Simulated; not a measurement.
Computed properties of Na

Na (bcc (W type), Im-3m), a = 4.053 Å, b = 4.053 Å, c = 4.053 Å, α = 90.00°, β = 90.00°, γ = 90.00°; the cell used has 1 atom.

Space group Im-3m (No. 229), bcc (W type); conventional cell a = b = c = 4.0531 Å, α = β = γ = 90.00°.

Method: DFT-LDA with PAW potentials. The cell and atoms are relaxed at this level. Other levels are named where they apply.

Cell and energy:

- Volume per atom: 33.29 Å³
- Density: 1.15 g/cm³

Electronic structure:

Electronic character: metallic (no gap)
Density of states at the Fermi level: 0.44 states/eV per atom (mean over ±0.08 eV)

Measured values beside these (the calculation is for a static lattice, so differences also hold thermal and zero-point effects unless the basis says static lattice):

| quantity | measured | LDA | basis and source |
|---|---|---|---|
| a (Å) | 4.214 | 4.053 | static lattice; 0 K; static lattice: zero-point anharmonic expansion removed; as given in Daniel Mejia-Rodriguez, S. B. Trickey, Physical review. B. (2018), arXiv:1807.09216 |

Symmetry was held in the LDA relaxation.

Potentials: the later of the program's two PAW sets.
